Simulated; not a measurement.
# Si₂NH₇: single points with varied inputs, part 2 of 2

Gaussian basis; the settings change from run to run.

### Step 6. PBE/def2-SVPD

Set apart from the defaults: multiplicity 3, D4 dispersion, high accuracy.

File in.yaml:

```yaml
crystal:
  periodic: [false, false, false]
  atoms:
    - {symbol: Si, position_ang: [-1.042933, 0.758335, -0.879905]}
    - {symbol: N, position_ang: [0.119926, 0.500358, 0.368697]}
    - {symbol: Si, position_ang: [0.995707, -0.935337, 0.755455]}
    - {symbol: H, position_ang: [-1.373472, -0.567233, -1.458491]}
    - {symbol: H, position_ang: [-0.532341, 1.645221, -1.962529]}
    - {symbol: H, position_ang: [-2.274268, 1.393860, -0.336423]}
    - {symbol: H, position_ang: [0.361940, 1.317233, 0.912960]}
    - {symbol: H, position_ang: [0.403262, -2.042342, -0.034927]}
    - {symbol: H, position_ang: [0.897482, -1.242858, 2.208464]}
    - {symbol: H, position_ang: [2.444697, -0.827237, 0.426709]}
basis:
  gaussian: {orbitals: def2-SVPD}
magnetization: {spin_polarized: true, initial_magnetization: 2}
hamiltonian: {xc: {name: PBE}, dispersion: d4}
accuracy: high
output: {forces: true}
```

Command:

```console
> dft run in.yaml --threads 2 --pin off --events-out ev --progress --plain --max-ram 32768MiB --backend cpu
```

Standard output (excerpt; [...] marks lines left out):

```text
Functional definition: PBE
  name "PBE"
  cite "Perdew, Burke & Ernzerhof, Phys. Rev. Lett. 77, 3865 (1996) doi:10.1103/PhysRevLett.77.3865"
  parent pbe
[...]
2534 factors; integrals over basis functions are off by at most 3.8e-9 eV
[...]
mean field -17338.33451339 eV, -637.1720410220 hartree, gradient 7.0e-8 eV, S^2 2.003597; 3 other end points of the search recorded, 0 dependent functions left out
[...]
reference -17338.33451992 eV, -637.1720412618 hartree; 22, 20 occupied and 102, 104 virtual orbitals, 2534 factors
Total energy: -17338.52844924 eV, -637.1791680330 hartree
Atom 0 at    -1.042933     0.758335    -0.879905 Å, force    -2.037279    -0.092378    -1.991059 eV/Å
Atom 1 at     0.119926     0.500358     0.368697 Å, force     0.153259     0.353808     0.175590 eV/Å
Atom 2 at     0.995707    -0.935337     0.755455 Å, force     1.012408    -2.625166     0.453598 eV/Å
Atom 3 at    -1.373472    -0.567233    -1.458491 Å, force     0.084547    -0.244005    -0.009740 eV/Å
Atom 4 at    -0.532341     1.645221    -1.962529 Å, force     0.288664     0.358609    -0.116538 eV/Å
Atom 5 at    -2.274268     1.393860    -0.336423 Å, force    -0.139610     0.293717     0.292521 eV/Å
Atom 6 at     0.361940     1.317233     0.912960 Å, force     0.428884     1.527386     1.047384 eV/Å
Atom 7 at     0.403262    -2.042342    -0.034927 Å, force    -0.154877    -0.044910    -0.201713 eV/Å
Atom 8 at     0.897482    -1.242858     2.208464 Å, force    -0.012530     0.187123     0.395307 eV/Å
Atom 9 at     2.444697    -0.827237     0.426709 Å, force     0.376535     0.285816    -0.045350 eV/Å
Dipole moment:     0.012566     0.012266    -0.002946 e Å
```

It took 18 s on 2 threads, shared host; peak memory 0.55 GiB.

Largest force 2.850 eV/Å, dipole 0.09 D, ⟨S²⟩ 2.004.

### Step 7. MP2/cc-pVDZ

Options: the search for lower states set to off.

in.yaml, as its differences from that of step 6:

```diff
@@ -14,6 +14,5 @@
 basis:
-  gaussian: {orbitals: def2-SVPD}
-magnetization: {spin_polarized: true, initial_magnetization: 2}
-hamiltonian: {xc: {name: PBE}, dispersion: d4}
-accuracy: high
-output: {forces: true}
+  gaussian: {orbitals: cc-pVDZ}
+hamiltonian: {xc: {name: HF}}
+correlation: {method: mp2}
+scf: {lower_state_search: off}
```

Same command.

Standard output (excerpt; [...] marks lines left out):

```text
Functional definition: HF
  name "HF"
  cite "Fock, Z. Phys. 61, 126 (1930) doi:10.1007/BF01340294"
  parent pbe
[...]
803 factors; integrals over basis functions are off by at most 1.1e-3 eV
[...]
mean field -17317.85447319 eV, -636.4194134264 hartree, gradient 1.9e-6 eV, S^2 0.000000; 0 other end points of the search recorded, 0 dependent functions left out
11 core orbitals not correlated: weight in the atoms' cores, before any rotation towards them, 1.000 or more for the frozen orbitals, at most 0.000 for the correlated occupied ones
reference -17317.85447319 eV, -636.4194134264 hartree; 10, 10 occupied and 64, 64 virtual orbitals, 803 factors
second order -10.32657546 eV of doubles, -0.00000000 eV of singles
Total energy: -17328.18104865 eV, -636.7989080749 hartree
Checks for a lower state left out: stability, starts, cluster_reference, orbital_swaps, neighbouring_geometries, increment
```

Wall time 1.2 s (2 threads, shared host).

### Step 8. PBE/6-31++G**

Set apart from the defaults: D3(BJ) with three-body dispersion.

in.yaml, as its differences from that of step 7:

```diff
@@ -14,5 +14,3 @@
 basis:
-  gaussian: {orbitals: cc-pVDZ}
-hamiltonian: {xc: {name: HF}}
-correlation: {method: mp2}
-scf: {lower_state_search: off}
+  gaussian: {orbitals: "6-31++G**"}
+hamiltonian: {xc: {name: PBE}, dispersion: d3bjatm}
```

The command is unchanged.

Standard output:

```text
Functional definition: PBE
  name "PBE"
  cite "Perdew, Burke & Ernzerhof, Phys. Rev. Lett. 77, 3865 (1996) doi:10.1103/PhysRevLett.77.3865"
  parent pbe
  parameter kappa = 0.804
  parameter beta = 0.06672455060314922
  exchange = pbe_x(kappa = kappa, mu = beta*pi^2/3)
  correlation = pbe_c(beta = beta)
1108 factors; their error is unknown
mean field evaluation 1: about -17338.1482 eV, gradient 7.1e1 eV
mean field evaluation 2: about -17293.1888 eV, gradient 1.4e2 eV
mean field evaluation 4: about -17348.7596 eV, gradient 3.9e0 eV
mean field evaluation 8: about -17348.8214 eV, gradient 3.6e-2 eV
mean field -17348.78349244 eV, -637.5560339193 hartree, gradient 4.0e-5 eV, S^2 0.000000; 0 other end points of the search recorded, 0 dependent functions left out
reference -17348.78359087 eV, -637.5560375364 hartree; 21, 21 occupied and 86, 86 virtual orbitals, 1108 factors
Total energy: -17348.98174448 eV, -637.5633195473 hartree
```

Wall time 2.7 s (2 threads, shared host).

### Step 9. revPBE/def2-mTZVP

This run has unrestricted orbitals, atoms shaken by 0.03 Å.

File in.yaml:

```yaml
crystal:
  periodic: [false, false, false]
  atoms:
    - {symbol: Si, position_ang: [-1.073004, 0.792665, -0.860564]}
    - {symbol: N, position_ang: [0.121275, 0.489229, 0.321508]}
    - {symbol: Si, position_ang: [1.006698, -0.985624, 0.809502]}
    - {symbol: H, position_ang: [-1.327792, -0.554579, -1.420931]}
    - {symbol: H, position_ang: [-0.553609, 1.652684, -1.939647]}
    - {symbol: H, position_ang: [-2.251659, 1.340256, -0.327983]}
    - {symbol: H, position_ang: [0.376727, 1.306739, 0.939465]}
    - {symbol: H, position_ang: [0.392815, -2.056735, -0.040656]}
    - {symbol: H, position_ang: [0.934545, -1.216798, 2.208007]}
    - {symbol: H, position_ang: [2.531381, -0.909315, 0.425954]}
basis:
  gaussian: {orbitals: def2-mTZVP}
magnetization: {spin_polarized: true, initial_magnetization: 0}
hamiltonian: {xc: {name: revPBE}}
output: {forces: true}
```

Launched as before.

Standard output (excerpt; [...] marks lines left out):

```text
Functional definition: revPBE
  name "revPBE"
  cite "Zhang & Yang, Phys. Rev. Lett. 80, 890 (1998) doi:10.1103/PhysRevLett.80.890"
  cite "Perdew, Burke & Ernzerhof, Phys. Rev. Lett. 77, 3865 (1996) doi:10.1103/PhysRevLett.77.3865"
[...]
874 factors; their error is unknown
[...]
mean field -17356.37375230 eV, -637.8349708243 hartree, gradient 3.7e-5 eV, S^2 0.000000; 0 other end points of the search recorded, 0 dependent functions left out
[...]
reference -17356.37380820 eV, -637.8349728787 hartree; 21, 21 occupied and 63, 63 virtual orbitals, 874 factors
Total energy: -17356.37380820 eV, -637.8349728787 hartree
Atom 0 at    -1.073004     0.792665    -0.860564 Å, force     1.121355    -1.110150    -1.109658 eV/Å
Atom 1 at     0.121275     0.489229     0.321508 Å, force     1.557800     0.432666     2.292806 eV/Å
Atom 2 at     1.006698    -0.985624     0.809502 Å, force     0.588776     0.915419    -2.578016 eV/Å
Atom 3 at    -1.327792    -0.554579    -1.420931 Å, force    -0.276769    -0.212006    -0.276393 eV/Å
Atom 4 at    -0.553609     1.652684    -1.939647 Å, force     0.014056     0.423750    -0.400520 eV/Å
Atom 5 at    -2.251659     1.340256    -0.327983 Å, force    -1.675800     0.865839     0.721642 eV/Å
Atom 6 at     0.376727     1.306739     0.939465 Å, force    -0.303585    -0.829217    -0.758694 eV/Å
Atom 7 at     0.392815    -2.056735    -0.040656 Å, force     0.054918    -0.150604     0.243933 eV/Å
Atom 8 at     0.934545    -1.216798     2.208007 Å, force    -0.163897    -0.302878     1.552953 eV/Å
Atom 9 at     2.531381    -0.909315     0.425954 Å, force    -0.916854    -0.032820     0.311947 eV/Å
Dipole moment:    -0.001260     0.135417     0.217928 e Å
```

It took 2.7 s on 2 threads, shared host.

Largest force 2.806 eV/Å, dipole 1.23 D, ⟨S²⟩ 0.000.

### Step 10. CAM-B3LYP/aug-cc-pVTZ

This run has charge -1, multiplicity 2, atoms shaken by 0.03 Å, D4 dispersion.

File in.yaml:

```yaml
crystal:
  periodic: [false, false, false]
  atoms:
    - {symbol: Si, position_ang: [-1.071480, 0.720212, -0.894118]}
    - {symbol: N, position_ang: [0.077043, 0.437734, 0.355616]}
    - {symbol: Si, position_ang: [1.046305, -0.938796, 0.783009]}
    - {symbol: H, position_ang: [-1.311908, -0.583048, -1.459130]}
    - {symbol: H, position_ang: [-0.571511, 1.702832, -1.994572]}
    - {symbol: H, position_ang: [-2.264029, 1.389565, -0.404325]}
    - {symbol: H, position_ang: [0.421899, 1.275856, 0.910417]}
    - {symbol: H, position_ang: [0.395225, -2.020597, -0.045567]}
    - {symbol: H, position_ang: [0.910532, -1.277581, 2.246469]}
    - {symbol: H, position_ang: [2.462491, -0.808367, 0.421596]}
basis:
  gaussian: {orbitals: aug-cc-pVTZ}
total_charge: -1
magnetization: {spin_polarized: true, initial_magnetization: 1}
hamiltonian: {xc: {name: CAM-B3LYP}, dispersion: d4}
output: {forces: true}
```

Same command.

Standard output (excerpt; [...] marks lines left out):

```text
Functional definition: CAM-B3LYP
  name "CAM-B3LYP"
  cite "Yanai, Tew & Handy, Chem. Phys. Lett. 393, 51 (2004) doi:10.1016/j.cplett.2004.06.011"
  cite "Iikura, Tsuneda, Yanai & Hirao, J. Chem. Phys. 115, 3540 (2001) doi:10.1063/1.1383587"
  cite "Becke, Phys. Rev. A 38, 3098 (1988) doi:10.1103/PhysRevA.38.3098"
  cite "Lee, Yang & Parr, Phys. Rev. B 37, 785 (1988) doi:10.1103/PhysRevB.37.785"
  cite "Vosko, Wilk & Nusair, Can. J. Phys. 58, 1200 (1980) doi:10.1139/p80-159"
[...]
  # Exact exchange under (alpha + beta erf(omega r))/r, Becke's under what is left of 1/r.
[...]
1345 factors; their error is unknown
551 factors; integrals over basis functions are off by at most 2.5e-5 eV
[...]
mean field -17360.49179729 eV, -637.9863061864 hartree, gradient 1.4e-6 eV, S^2 0.750131; 8 other end points of the search recorded, 0 dependent functions left out
[...]
Atom 0 at    -1.071480     0.720212    -0.894118 Å, force     1.316691     1.262477    -0.322889 eV/Å
Atom 1 at     0.077043     0.437734     0.355616 Å, force     1.138446     1.238441     1.241258 eV/Å
Atom 2 at     1.046305    -0.938796     0.783009 Å, force    -1.287863    -0.238573    -0.265832 eV/Å
Atom 3 at    -1.311908    -0.583048    -1.459130 Å, force    -0.364453    -0.645200    -0.438830 eV/Å
Atom 4 at    -0.571511     1.702832    -1.994572 Å, force    -0.224006    -0.769848     0.605311 eV/Å
Atom 5 at    -2.264029     1.389565    -0.404325 Å, force    -0.623330     0.045790     0.256287 eV/Å
Atom 6 at     0.421899     1.275856     0.910417 Å, force    -0.810793    -0.997804    -0.969469 eV/Å
Atom 7 at     0.395225    -2.020597    -0.045567 Å, force     0.389504     0.004869     0.279820 eV/Å
Atom 8 at     0.910532    -1.277581     2.246469 Å, force     0.167712     0.102327    -0.406850 eV/Å
Atom 9 at     2.462491    -0.808367     0.421596 Å, force     0.298093    -0.002478     0.021195 eV/Å
Dipole moment:    -0.632964    -1.378674    -1.032501 e Å
```

Run time: 1.8 min. Hardware: 2 threads, shared host; peak memory 1.9 GiB.

Largest force 2.091 eV/Å, ⟨S²⟩ 0.750.

### Step 11. All runs side by side

```
                level  charge  multiplicity              geometry  functions  energy (eV)     time
     wB97X/cc-pVTZ-DK       0             1  shaken, point charge        196   -17390.992    9.5 s
   wB97M-V/cc-pVTZ-DK       1             2               relaxed        196   -17383.020     52 s
  wB97X-V/aug-cc-pVDZ       0             1               relaxed        140   -17357.047     14 s
   r2SCAN0/def2-TZVPP       0             1                scaled        213   -17349.858    8.5 s
        PBE/def2-SVPD       0             3               relaxed        124   -17338.528     18 s
          MP2/cc-pVDZ       0             1               relaxed         85   -17328.181    1.2 s
        PBE/6-31++G**       0             1               relaxed        107   -17348.982    2.7 s
    revPBE/def2-mTZVP       0             1                shaken         84   -17356.374    2.7 s
CAM-B3LYP/aug-cc-pVTZ      -1             2                shaken        307   -17360.702  1.8 min
```

### Step 12. What came out

What follows sums up all 2 parts.

| quantity | value |
| --- | --- |
| runs | 9 |
| quickest | MP2/cc-pVDZ, 1.2 s |
| slowest | CAM-B3LYP/aug-cc-pVTZ, 1.8 min |
| spread of total energies, same state and geometry | 28.9 eV |

What this shows: CAM-B3LYP/aug-cc-pVTZ took 92 times as long as MP2/cc-pVDZ. The jobs differ in tasks and options as well as level. Total energies at one charge and spin differ by 29 eV between levels, so only differences within one level mean anything. At the PBE0-D4/def2-TZVP geometry and in the same state, runs without warnings or point charges leave forces up to 0.79 eV/Å (wB97X-V/aug-cc-pVDZ), against 5.5 eV/Å where the atoms were moved.
